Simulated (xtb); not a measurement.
xtb input (GFN2-xTB) for a single point on NO⁻ at a B3LYP-D3(BJ)/def2-TZVP geometry. The ground state of NO⁻ is a triplet; this run sets no unpaired electrons, so two electrons are spread evenly, without spin polarisation, over the degenerate π* pair and the printed gap is zero:

```bash
xtb mol.xyz --gfn 2 --sp --chrg -1 --uhf 0
```
mol.xyz:
```
2

N     -0.00000000    -0.00000000    -0.67156643
O      0.00000000     0.00000000     0.58762062
```

Output:

```
           -------------------------------------------------
          |                Calculation Setup                |
           -------------------------------------------------

           -------------------------------------------------
          |                 G F N 2 - x T B                 |
           -------------------------------------------------

        Reference                      10.1021/acs.jctc.8b01176
      * Hamiltonian:
        H0-scaling (s, p, d)           1.850000    2.230000    2.230000
        zeta-weighting                 0.500000
      * Dispersion:
        s8                             2.700000
        a1                             0.520000
        a2                             5.000000
        s9                             5.000000
      * Repulsion:
        kExp                           1.500000    1.000000
        rExp                           1.000000
      * Coulomb:
        alpha                          2.000000
        third order                    shell-resolved
        anisotropic                    true
        a3                             3.000000
        a5                             4.000000
        cn-shift                       1.200000
        cn-exp                         4.000000
        max-rad                        5.000000

          ...................................................
          :                      SETUP                      :
          :.................................................:
          :  # basis functions                   8          :
          :  # atomic orbitals                   8          :
          :  # shells                            4          :
          :  # electrons                        12          :
          :  max. iterations                   250          :
          :  Hamiltonian                  GFN2-xTB          :
          :  restarted?                      false          :
          :  GBSA solvation                  false          :
          :  PC potential                    false          :
          :  electronic temp.          300.0000000     K    :
          :  accuracy                    1.0000000          :
          :  -> integral cutoff          0.2500000E+02      :
          :  -> integral neglect         0.1000000E-07      :
          :  -> SCF convergence          0.1000000E-05 Eh   :
          :  -> wf. convergence          0.1000000E-03 e    :
          :  Broyden damping             0.4000000          :
          :  net charge                         -1          :
          :  unpaired electrons                  0          :
          ...................................................

 iter      E             dE          RMSdq      gap      omega  full diag
   1     -6.9942570 -0.699426E+01  0.684E+00    0.00       0.0  T
   2     -7.0147201 -0.204631E-01  0.223E+00    0.00       1.0  T
   3     -7.0165845 -0.186441E-02  0.180E+00    0.00       1.0  T
   4     -7.0173067 -0.722111E-03  0.208E-01    0.00       1.0  T
   5     -7.0172744  0.322575E-04  0.198E-01    0.00       1.0  T
   6     -7.0173278 -0.534198E-04  0.250E-02    0.00       2.8  T
   7     -7.0173288 -0.101037E-05  0.266E-03    0.00      26.6  T
   8     -7.0173288 -0.101183E-07  0.138E-04    0.00     514.1  T
   9     -7.0173288 -0.137188E-10  0.124E-05    0.00    5718.6  T

   *** convergence criteria satisfied after 9 iterations ***

         #    Occupation            Energy/Eh            Energy/eV
      -------------------------------------------------------------
         1        2.0000           -0.3804554             -10.3527
         2        2.0000           -0.2736403              -7.4461
         3        2.0000           -0.1926636              -5.2426
         4        2.0000           -0.1926636              -5.2426
         5        2.0000           -0.1317476              -3.5850
         6        1.0000            0.0142915               0.3889 (HOMO)
         7        1.0000            0.0142915               0.3889 (LUMO)
         8                          0.5359414              14.5837
      -------------------------------------------------------------
                  HL-Gap            0.0000000 Eh            0.0000 eV
             Fermi-level            0.0142915 Eh            0.3889 eV

 SCC (total)                   0 d,  0 h,  0 min,  0.002 sec
 SCC setup                      ...        0 min,  0.000 sec (  5.821%)
 Dispersion                     ...        0 min,  0.000 sec (  1.853%)
 classical contributions        ...        0 min,  0.000 sec (  0.963%)
 integral evaluation            ...        0 min,  0.000 sec ( 11.023%)
 iterations                     ...        0 min,  0.001 sec ( 61.426%)
 molecular gradient             ...        0 min,  0.000 sec ( 10.939%)
 printout                       ...        0 min,  0.000 sec (  7.127%)

         :::::::::::::::::::::::::::::::::::::::::::::::::::::
         ::                     SUMMARY                     ::
         :::::::::::::::::::::::::::::::::::::::::::::::::::::
         :: total energy              -7.005789305587 Eh    ::
         :: gradient norm              0.066939716055 Eh/a0 ::
         :: HOMO-LUMO gap              0.000000006919 eV    ::
         ::.................................................::
         :: SCC energy                -7.017328834515 Eh    ::
         :: -> isotropic ES            0.213849512620 Eh    ::
         :: -> anisotropic ES         -0.009947220189 Eh    ::
         :: -> anisotropic XC          0.003075808810 Eh    ::
         :: -> dispersion             -0.000351563400 Eh    ::
         :: repulsion energy           0.011539528928 Eh    ::
         :: add. restraining           0.000000000000 Eh    ::
         :: total charge              -1.000000000000 e     ::
         :::::::::::::::::::::::::::::::::::::::::::::::::::::

           -------------------------------------------------
          |                Property Printout                |
           -------------------------------------------------

    * Orbital Energies and Occupations

         #    Occupation            Energy/Eh            Energy/eV
      -------------------------------------------------------------
         1        2.0000           -0.3804554             -10.3527
         2        2.0000           -0.2736403              -7.4461
         3        2.0000           -0.1926636              -5.2426
         4        2.0000           -0.1926636              -5.2426
         5        2.0000           -0.1317476              -3.5850
         6        1.0000            0.0142915               0.3889 (HOMO)
         7        1.0000            0.0142915               0.3889 (LUMO)
         8                          0.5359414              14.5837
      -------------------------------------------------------------
                  HL-Gap            0.0000000 Eh            0.0000 eV
             Fermi-level            0.0142915 Eh            0.3889 eV

     #   Z          covCN         q      C6AA      α(0)
     1   7 N        0.922    -0.470    32.298     8.212
     2   8 O        0.922    -0.530    24.424     6.628

 Mol. C6AA /au·bohr⁶  :        112.733694
 Mol. C8AA /au·bohr⁸  :       2387.241514
 Mol. α(0) /au        :         14.839995

Wiberg/Mayer (AO) data.
largest (>0.10) Wiberg bond orders for each atom

 ---------------------------------------------------------------------------
     #   Z sym  total        # sym  WBO       # sym  WBO       # sym  WBO
 ---------------------------------------------------------------------------
     1   7 N    1.405 --     2 O    1.405
     2   8 O    1.405 --     1 N    1.405
 ---------------------------------------------------------------------------

Topologies differ in total number of bonds
Note: The following floating-point exceptions are signalling: IEEE_DENORMAL
normal termination of xtb
Writing topology from bond orders to xtbtopo.mol

molecular dipole:
                 x           y           z       tot (Debye)
 q only:        0.000       0.000       0.008
   full:        0.000      -0.000       0.190       0.482
molecular quadrupole (traceless):
                xx          xy          yy          xz          yz          zz
 q only:        0.705       0.000       0.705       0.000       0.000      -1.410
  q+dip:        1.374       0.000       1.374       0.000      -0.000      -2.748
   full:        1.366      -0.000       1.366       0.000      -0.000      -2.732

           -------------------------------------------------
          | TOTAL ENERGY               -7.005789305587 Eh   |
          | GRADIENT NORM               0.066939716055 Eh/α |
          | HOMO-LUMO GAP               0.000000006919 eV   |
           -------------------------------------------------

------------------------------------------------------------------------
------------------------------------------------------------------------
 total:
 SCF:
```
